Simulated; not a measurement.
# BSiH (singlet): correlated methods under varied settings at distance Si1–B2 = 6.788 Å

Aim: run BSiH (singlet) at one geometry under a spread of methods and options, and see what each costs and gives.

The runs use an electronic-structure code, Gaussian basis; the settings change from run to run.

24 further runs of the same task are left out: 3 for a known fault of the program, 15 that didn't finish, 6 set aside as unsound or not needed.

### 1 The geometry

The geometry derives from a PBE0/def2-TZVP stationary point (not a proven minimum). One bond is set to the value named and the two fragments are kept rigid.

3 atoms, charge 0, spin multiplicity 1.

Atoms are counted from 1 here; the program's logs count them from 0.

Bond lengths: Si1–H3 1.516 Å.

### 2 CASCI(8,5)/STO-3G

The input, in.yaml:

```yaml
crystal:
  periodic: [false, false, false]
  atoms:
    - {symbol: Si, position_ang: [0.000000, 0.000000, -1.757378]}
    - {symbol: B, position_ang: [0.000000, 0.000000, 5.030622]}
    - {symbol: H, position_ang: [0.000000, 0.000000, -3.273243]}
basis:
  gaussian: {orbitals: STO-3G}
correlation: {active_space: {window: {electrons: 8, orbitals: 5}, fixed_orbitals: true, states: [{multiplicity: 1, weights: [1, 1, 1, 0.5]}]}}
```

Command:

```
dft run in.yaml --threads 1 --pin off --events-out ev --progress --plain --max-ram 2393MiB
```

The log of the run:

```text
Functional definition: HF
  name "HF"
  cite "Fock, Z. Phys. 61, 126 (1930) doi:10.1007/BF01340294"
  parent pbe
  exchange = exact_x
  correlation = 0
207 factors; integrals over basis functions are off by at most 2.3e-8 eV
mean field evaluation 1: about -8429.1820 eV, gradient 6.0e0 eV
mean field evaluation 2: about -8429.1866 eV, gradient 6.0e0 eV
mean field evaluation 4: about -8429.2397 eV, gradient 4.5e0 eV
mean field evaluation 8: about -8429.2632 eV, gradient 3.8e0 eV
mean field evaluation 16: about -8434.9433 eV, gradient 3.4e-6 eV
mean field evaluation 32: about -8434.9541 eV, gradient 1.2e-2 eV
mean field evaluation 64: about -8434.8951 eV, gradient 2.3e0 eV
mean field evaluation 96: about -8434.9531 eV, gradient 2.3e-1 eV
mean field -8434.95417573 eV, -309.9788485408 hartree, gradient 1.4e-6 eV, S^2 0.000000; 10 other end points of the search recorded, 0 dependent functions left out
reference -8434.95417573 eV, -309.9788485408 hartree; 10, 10 occupied and 5, 5 virtual orbitals, 207 factors
state -8441.13128774 eV, -310.2058532200 hartree
state -8435.76416583 eV, -310.0086151279 hartree
state -8433.48502400 eV, -309.9248582106 hartree
state -8429.78595685 eV, -309.7889199999 hartree
Total energy: -8435.79241600 eV, -310.0096533024 hartree
```

Wall time 0.15 s (1 thread of Arm Neoverse V1, shared host).

From the report: 25 determinants; active occupations (of the averaged states) 2.00, 1.71, 1.70, 1.43, 1.16.

### 3 CISDTQ/STO-3G

The input, in.yaml:

```yaml
crystal:
  periodic: [false, false, false]
  atoms:
    - {symbol: Si, position_ang: [0.000000, 0.000000, -1.757378]}
    - {symbol: B, position_ang: [0.000000, 0.000000, 5.030622]}
    - {symbol: H, position_ang: [0.000000, 0.000000, -3.273243]}
basis:
  gaussian: {orbitals: STO-3G}
hamiltonian: {pseudopotentials: {relativity: none}}
correlation: {active_space: {ras: {orbitals: [4, 0, 5], electrons: 8, max_holes: 4, max_particles: 4}, fixed_orbitals: true}}
```

The command is unchanged.

The log of the run:

```text
Functional definition: HF
  name "HF"
  cite "Fock, Z. Phys. 61, 126 (1930) doi:10.1007/BF01340294"
  parent pbe
  exchange = exact_x
  correlation = 0
160 factors; integrals over basis functions are off by at most 1.4e-5 eV
mean field evaluation 1: about -8429.1822 eV, gradient 6.0e0 eV
mean field evaluation 2: about -8429.1866 eV, gradient 6.0e0 eV
mean field evaluation 4: about -8429.2397 eV, gradient 4.5e0 eV
mean field evaluation 8: about -8429.2631 eV, gradient 3.8e0 eV
mean field evaluation 16: about -8434.9432 eV, gradient 3.4e-6 eV
mean field evaluation 32: about -8434.9540 eV, gradient 1.2e-2 eV
mean field evaluation 64: about -8434.8951 eV, gradient 2.3e0 eV
mean field evaluation 96: about -8434.9530 eV, gradient 2.3e-1 eV
mean field -8434.95416123 eV, -309.9788480079 hartree, gradient 1.4e-6 eV, S^2 0.000000; 10 other end points of the search recorded, 0 dependent functions left out
reference -8434.95416123 eV, -309.9788480079 hartree; 10, 10 occupied and 5, 5 virtual orbitals, 160 factors
state -8443.11071952 eV, -310.2785959965 hartree
Total energy: -8443.11071952 eV, -310.2785959965 hartree
```

Wall time 0.48 s (1 thread of Arm Neoverse V1, shared host).

From the report: 4,111 determinants.

### 4 MRCISD+Q(relaxed)(4,5)/6-31G

The input, in.yaml:

```yaml
crystal:
  periodic: [false, false, false]
  atoms:
    - {symbol: Si, position_ang: [0.000000, 0.000000, -1.757378]}
    - {symbol: B, position_ang: [0.000000, 0.000000, 5.030622]}
    - {symbol: H, position_ang: [0.000000, 0.000000, -3.273243]}
basis:
  gaussian: {orbitals: 6-31G}
correlation: {method: fic_mrcisd_q_relaxed, electrons: outside_noble_gas, active_space: {window: {electrons: 4, orbitals: 5}}}
```

Same command.

The log of the run:

```text
Functional definition: HF
  name "HF"
  cite "Fock, Z. Phys. 61, 126 (1930) doi:10.1007/BF01340294"
  parent pbe
  exchange = exact_x
  correlation = 0
298 factors; integrals over basis functions are off by at most 2.1e-4 eV
mean field evaluation 1: about -8534.7410 eV, gradient 1.1e1 eV
mean field evaluation 2: about -8534.7414 eV, gradient 1.1e1 eV
mean field evaluation 4: about -8531.1432 eV, gradient 2.0e1 eV
mean field evaluation 8: about -8537.7252 eV, gradient 2.8e-1 eV
mean field evaluation 16: about -8537.6851 eV, gradient 2.1e0 eV
mean field evaluation 32: about -8537.7349 eV, gradient 5.6e-3 eV
mean field evaluation 64: about -8537.6780 eV, gradient 2.1e0 eV
mean field evaluation 96: about -8537.7259 eV, gradient 4.3e-2 eV
mean field evaluation 128: about -8537.7349 eV, gradient 6.0e-3 eV
mean field -8537.73486862 eV, -313.7559693374 hartree, gradient 3.0e-6 eV, S^2 0.000000; 10 other end points of the search recorded, 0 dependent functions left out; unrestricted orbitals would lower it
reference -8537.72578260 eV, -313.7556354320 hartree; 10, 10 occupied and 14, 14 virtual orbitals, 298 factors
state -8542.87672249 eV, -313.9449289818 hartree
contracted CI cycle   1: correlation -0.00000000 eV, -0.0000000000 hartree, residual 6.95e0 eV
contracted CI cycle   2: correlation -1.36476842 eV, -0.0501543142 hartree, residual 1.20e0 eV
contracted CI cycle   3: correlation -1.41123815 eV, -0.0518620455 hartree, residual 2.86e-1 eV
contracted CI cycle   4: correlation -1.41355044 eV, -0.0519470205 hartree, residual 9.68e-2 eV
contracted CI cycle   5: correlation -1.41389466 eV, -0.0519596704 hartree, residual 4.11e-2 eV
contracted CI cycle   6: correlation -1.41394775 eV, -0.0519616214 hartree, residual 1.51e-2 eV
contracted CI cycle   7: correlation -1.41395511 eV, -0.0519618917 hartree, residual 6.39e-3 eV
contracted CI cycle   8: correlation -1.41395633 eV, -0.0519619369 hartree, residual 2.26e-3 eV
contracted CI cycle   9: correlation -1.41395650 eV, -0.0519619431 hartree, residual 8.99e-4 eV
state -8542.87672249 eV, -313.9449289818 hartree; corrected -8544.36534912 eV, -313.9996350015 hartree
state -8542.37584807 eV, -313.9265221864 hartree
contracted CI cycle   1: correlation -0.00000000 eV, -0.0000000000 hartree, residual 7.51e0 eV
contracted CI cycle   2: correlation -1.75205779 eV, -0.0643869363 hartree, residual 1.86e0 eV
contracted CI cycle   3: correlation -1.86446047 eV, -0.0685176586 hartree, residual 5.29e-1 eV
contracted CI cycle   4: correlation -1.87215112 eV, -0.0688002848 hartree, residual 1.16e-1 eV
contracted CI cycle   5: correlation -1.87257533 eV, -0.0688158743 hartree, residual 2.68e-2 eV
contracted CI cycle   6: correlation -1.87260264 eV, -0.0688168778 hartree, residual 9.57e-3 eV
contracted CI cycle   7: correlation -1.87260605 eV, -0.0688170030 hartree, residual 4.05e-3 eV
contracted CI cycle   8: correlation -1.87260658 eV, -0.0688170225 hartree, residual 1.89e-3 eV
contracted CI cycle   9: correlation -1.87260670 eV, -0.0688170270 hartree, residual 8.22e-4 eV
state -8542.37584807 eV, -313.9265221864 hartree; corrected -8544.39905915 eV, -314.0008738221 hartree
state -8542.37584807 eV, -313.9265221864 hartree; corrected -8544.39905915 eV, -314.0008738221 hartree
the orbitals are reached from a further start. From the first start the search ends at -8542.87589830 eV, -313.9448986932 hartree
WARN: the results are in doubt because another end's mean lies 0.501 eV lower, and its corrected mean 0.034 eV higher
Total energy: -8544.39905915 eV, -314.0008738221 hartree
In doubt: another end's mean lies 0.501 eV lower, and its corrected mean 0.034 eV higher
```

Wall time 3.2 s (1 thread of Arm Neoverse V1, shared host).

From the report: 52 determinants; active occupations 1.95, 1.00, 1.00, 0.05, 0.01. Mind the lines of doubt at the end of the log.

### 5 CISDT/6-31G

Changes to in.yaml since step 4:

```diff
@@ -8,2 +8,4 @@
   gaussian: {orbitals: 6-31G}
-correlation: {method: fic_mrcisd_q_relaxed, electrons: outside_noble_gas, active_space: {window: {electrons: 4, orbitals: 5}}}
+correlation: {active_space: {ras: {orbitals: [4, 0, 14], electrons: 8, max_holes: 3, max_particles: 3}, fixed_orbitals: true}}
+scf: {lower_state_search: light}
+output: {forces: true}
```

The command is unchanged.

The log of the run:

```text
Functional definition: HF
  name "HF"
  cite "Fock, Z. Phys. 61, 126 (1930) doi:10.1007/BF01340294"
  parent pbe
  exchange = exact_x
  correlation = 0
298 factors; integrals over basis functions are off by at most 2.1e-4 eV
mean field evaluation 1: about -8534.7410 eV, gradient 1.1e1 eV
mean field evaluation 2: about -8534.7414 eV, gradient 1.1e1 eV
mean field evaluation 4: about -8531.1432 eV, gradient 2.0e1 eV
mean field evaluation 8: about -8537.7252 eV, gradient 2.8e-1 eV
mean field evaluation 16: about -8537.6851 eV, gradient 2.1e0 eV
mean field evaluation 32: about -8537.7349 eV, gradient 5.6e-3 eV
mean field evaluation 64: about -8537.6780 eV, gradient 2.1e0 eV
mean field evaluation 96: about -8537.7259 eV, gradient 4.3e-2 eV
mean field evaluation 128: about -8537.7349 eV, gradient 6.0e-3 eV
mean field -8537.73486862 eV, -313.7559693374 hartree, gradient 3.0e-6 eV, S^2 0.000000; 10 other end points of the search recorded, 0 dependent functions left out
reference -8537.73486862 eV, -313.7559693374 hartree; 10, 10 occupied and 14, 14 virtual orbitals, 298 factors
state -8543.52391889 eV, -313.9687130108 hartree
the calculation of the forces begins
WARN: the results are in doubt because the forces break the atoms' symmetry
Total energy: -8543.52391889 eV, -313.9687130108 hartree
Atom 0 at     0.000000     0.000000    -1.757378 Å, force     0.001488    -0.000000     0.816999 eV/Å
Atom 1 at     0.000000     0.000000     5.030622 Å, force    -0.000272    -0.000000    -0.013937 eV/Å
Atom 2 at     0.000000     0.000000    -3.273243 Å, force    -0.001216     0.000000    -0.803063 eV/Å
Dipole moment:    -0.000132     0.000000     0.466004 e Å
In doubt: the forces break the atoms' symmetry
```

Run time: 1.1 s. Hardware: 1 thread of Arm Neoverse V1, shared host.

From the report: 32,256 determinants. The program marks this result as in doubt; its last lines say why.

(Continued in part 2 of 2.)
